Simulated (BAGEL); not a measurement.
# HF/def2-SVP (density fitting with cc-pvqz-jkfit) run of C4H4S (thiophene)

What is the energy change on altering one bond length of C4H4S (thiophene) at HF/def2-SVP (density fitting with cc-pvqz-jkfit)? 

The results are computed with BAGEL 1.2.2.

1 further run of the same task is left out (set aside as unsound or not needed). Runs told in other sessions of the task aren't counted.

**Measured values to compare with.**

From NIST CCCBDB, for the gas: dipole moment 0.55 D.

The runs below are set against these values where they give the same quantity.

## 1. The molecule

The species is C4H4S (9 atoms), meant as a singlet with charge 0. SMILES: `c1ccsc1`. The shape is that of a PBE0-D4/def2-TZVP optimisation.

Bond lengths: C1–C2 1.417 Å, C2–C3 1.364 Å, C3–S4 1.705 Å, C1–C5 1.364 Å, S4–C5 1.705 Å, C1–H6 1.082 Å, C2–H7 1.082 Å, C3–H8 1.079 Å, C5–H9 1.079 Å. Some angles: C1–C2–C3 112.4°, C2–C1–C5 112.4°, C2–C3–S4 111.4°, C3–S4–C5 92.3°, C1–C5–S4 111.4°, C1–C2–H7 124.1°, C3–C2–H7 123.4°, C2–C1–H6 124.2°, C5–C1–H6 123.4°, C2–C3–H8 128.2°.

## 2. A single-point energy at HF/def2-SVP (density fitting with cc-pvqz-jkfit)

job.json reads:

```json
{ "bagel" : [

{
  "title" : "molecule",
  "basis" : "svp",
  "df_basis" : "cc-pvqz-jkfit",
  "angstrom" : true,
  "geometry" : [
    { "atom" : "C", "xyz" : [    0.186540,    0.976610,    0.011980 ] },
    { "atom" : "C", "xyz" : [    0.967950,   -0.201570,    0.105640 ] },
    { "atom" : "C", "xyz" : [    0.212410,   -1.334510,    0.033830 ] },
    { "atom" : "S", "xyz" : [   -1.442710,   -0.968540,   -0.146990 ] },
    { "atom" : "C", "xyz" : [   -1.143300,    0.709570,   -0.128670 ] },
    { "atom" : "H", "xyz" : [    0.592310,    1.978910,    0.047300 ] },
    { "atom" : "H", "xyz" : [    2.043620,   -0.209320,    0.221250 ] },
    { "atom" : "H", "xyz" : [    0.542160,   -2.361140,    0.077720 ] },
    { "atom" : "H", "xyz" : [   -1.958980,    1.409980,   -0.222080 ] }
  ]
},
{ "title" : "hf" },
{ "title" : "print", "file" : "orbitals.molden", "orbitals" : true }

]}
```

On the command line:

```console
$ BAGEL_NUM_THREADS=1 BAGEL job.json > job.out
```

What it wrote:

```text
* using 1 threads per process

  ===============================================================
  ===============================================================

  *** Geometry ***

  { "atom" : "C", "xyz" : [      0.352510,      1.845525,      0.022639 ] },
  { "atom" : "C", "xyz" : [      1.829160,     -0.380912,      0.199631 ] },
  { "atom" : "C", "xyz" : [      0.401397,     -2.521858,      0.063929 ] },
  { "atom" : "S", "xyz" : [     -2.726327,     -1.830275,     -0.277771 ] },
  { "atom" : "C", "xyz" : [     -2.160524,      1.340893,     -0.243151 ] },
  { "atom" : "H", "xyz" : [      1.119304,      3.739598,      0.089384 ] },
  { "atom" : "H", "xyz" : [      3.861882,     -0.395557,      0.418102 ] },
  { "atom" : "H", "xyz" : [      1.024534,     -4.461908,      0.146870 ] },
  { "atom" : "H", "xyz" : [     -3.701936,      2.664476,     -0.419670 ] },

  Number of auxiliary basis functions:      776

  Since a DF basis is specified, we compute 2- and 3-index integrals:
    o Being stored without compression. Storage requirement is 0.055 GB

  Number of basis functions:       94
  Number of electrons      :       44

    * METHOD: MOLECULE                             0.80

  *** RHF ***

  === Nuclear Repulsion ===
   203.8798328789

      * DIIS with orbital gradients will be used.

  === RHF iteration (svp) ===
      0       -550.91079693          0.01412466           0.17
      1       -551.02254642          0.00861266           0.18
      2       -551.06416066          0.00162219           0.17
      3       -551.06681960          0.00046696           0.17
      4       -551.06699834          0.00014688           0.17
      5       -551.06704782          0.00006294           0.17
      6       -551.06706090          0.00001648           0.16
      7       -551.06706173          0.00000384           0.17
      8       -551.06706175          0.00000156           0.17
      9       -551.06706176          0.00000056           0.16
     10       -551.06706176          0.00000017           0.17
     11       -551.06706176          0.00000007           0.17
     12       -551.06706176          0.00000002           0.17
     13       -551.06706176          0.00000001           0.16
    * SCF iteration converged.

    * Permanent dipole moment:
           (   -0.207468,    -0.139279,    -0.021131) a.u.

    * METHOD: HF                                   2.69

    * METHOD: PRINT                                0.02

  ===============================================================
```

Wall time 3.9 s (1 thread of Arm Neoverse V1, shared host); peak memory 0.19 GiB.

## 3. The distorted shape at the same level

hf.json reads:

```json
{ "bagel": [

{
  "title": "molecule",
  "basis": "svp",
  "df_basis": "cc-pvqz-jkfit",
  "angstrom": "true",
  "geometry": [
    { "atom": "C", "xyz": [      -0.300394,      -0.226174,      -0.030405 ] },
    { "atom": "C", "xyz": [       0.481016,      -1.404354,       0.063255 ] },
    { "atom": "C", "xyz": [      -0.274524,      -2.537294,      -0.008555 ] },
    { "atom": "S", "xyz": [      -1.929644,      -2.171324,      -0.189375 ] },
    { "atom": "C", "xyz": [      -1.630234,      -0.493214,      -0.171055 ] },
    { "atom": "H", "xyz": [       0.592310,       1.978910,       0.047300 ] },
    { "atom": "H", "xyz": [       1.556686,      -1.412104,       0.178865 ] },
    { "atom": "H", "xyz": [       0.055226,      -3.563924,       0.035335 ] },
    { "atom": "H", "xyz": [      -2.445914,       0.207196,      -0.264465 ] }
  ]
},

{
  "title": "hf"
},

{
  "title": "print",
  "file": "orbitals.molden",
  "orbitals": "true"
}

]}
```

On the command line:

```console
$ BAGEL_NUM_THREADS=1 BAGEL hf.json > hf.out
```

What it wrote:

```text
* using 1 threads per process

  ===============================================================
  ===============================================================

  *** Geometry ***

  { "atom" : "C", "xyz" : [     -0.567662,     -0.427407,     -0.057457 ] },
  { "atom" : "C", "xyz" : [      0.908989,     -2.653844,      0.119535 ] },
  { "atom" : "C", "xyz" : [     -0.518775,     -4.794791,     -0.016167 ] },
  { "atom" : "S", "xyz" : [     -3.646499,     -4.103208,     -0.357867 ] },
  { "atom" : "C", "xyz" : [     -3.080696,     -0.932039,     -0.323247 ] },
  { "atom" : "H", "xyz" : [      1.119304,      3.739598,      0.089384 ] },
  { "atom" : "H", "xyz" : [      2.941710,     -2.668490,      0.338006 ] },
  { "atom" : "H", "xyz" : [      0.104362,     -6.734840,      0.066773 ] },
  { "atom" : "H", "xyz" : [     -4.622108,      0.391544,     -0.499766 ] },

  Number of auxiliary basis functions:      776

  Since a DF basis is specified, we compute 2- and 3-index integrals:
    o Being stored without compression. Storage requirement is 0.055 GB

  Number of basis functions:       94
  Number of electrons      :       44

    * METHOD: MOLECULE                             0.76

  *** RHF ***

  === Nuclear Repulsion ===
   200.2537134602

      * DIIS with orbital gradients will be used.

  === RHF iteration (svp) ===
      0       -550.63068838          0.01515348           0.18
      1       -550.73126807          0.01348356           0.17
      2       -550.83734220          0.00205648           0.17
      3       -550.84186347          0.00094559           0.17
      4       -550.84259277          0.00023555           0.17
      5       -550.84270436          0.00010688           0.17
      6       -550.84272836          0.00005082           0.17
      7       -550.84273483          0.00002204           0.17
      8       -550.84273562          0.00001028           0.16
      9       -550.84273579          0.00000401           0.17
     10       -550.84273581          0.00000180           0.16
     11       -550.84273581          0.00000097           0.16
     12       -550.84273581          0.00000043           0.17
     13       -550.84273581          0.00000025           0.17
     14       -550.84273581          0.00000012           0.16
     15       -550.84273581          0.00000005           0.17
     16       -550.84273581          0.00000002           0.17
     17       -550.84273581          0.00000001           0.17
     18       -550.84273581          0.00000000           0.17
    * SCF iteration converged.

    * Permanent dipole moment:
           (    0.085428,     0.539740,     0.004730) a.u.

    * METHOD: HF                                   3.52

    * METHOD: PRINT                                0.02

  ===============================================================
```

Run time: 4.5 s. Hardware: 1 thread of Arm Neoverse V1, shared host; peak memory 0.19 GiB.

## 4. Outcome

At HF/def2-SVP (density fitting with cc-pvqz-jkfit):

| quantity | value |
| --- | --- |
| first shape: total energy | -551.06706 Eh |
| first shape: dipole moment | 0.64 D |
| first shape: HOMO energy | -8.99 eV |
| first shape: LUMO energy | 3.41 eV |
| first shape: HOMO–LUMO gap | 12.40 eV |
| distorted shape: total energy | -550.84274 Eh |
| distorted shape: dipole moment | 1.39 D |
| distorted shape: HOMO energy | -9.48 eV |
| distorted shape: LUMO energy | -0.08 eV |
| distorted shape: HOMO–LUMO gap | 9.40 eV |
| energy change with the C1–H6 bond stretched from 1.082 to 2.380 Å | 6.104 eV |

In words: One bond (distorted shape) is far stretched, which a spin-restricted single reference describes badly; a broken-symmetry solution may lie lower. With the C1–H6 bond stretched from 1.082 to 2.380 Å the energy rises by 6.10 eV (589 kJ/mol). The first shape isn't relaxed at this level, so the change isn't measured from a minimum. A restricted reference can't describe the breaking bond well at this length. Experiment gives 0.55 D for the dipole moment (NIST CCCBDB), so the computed value is 0.09 D (16 %) too high.
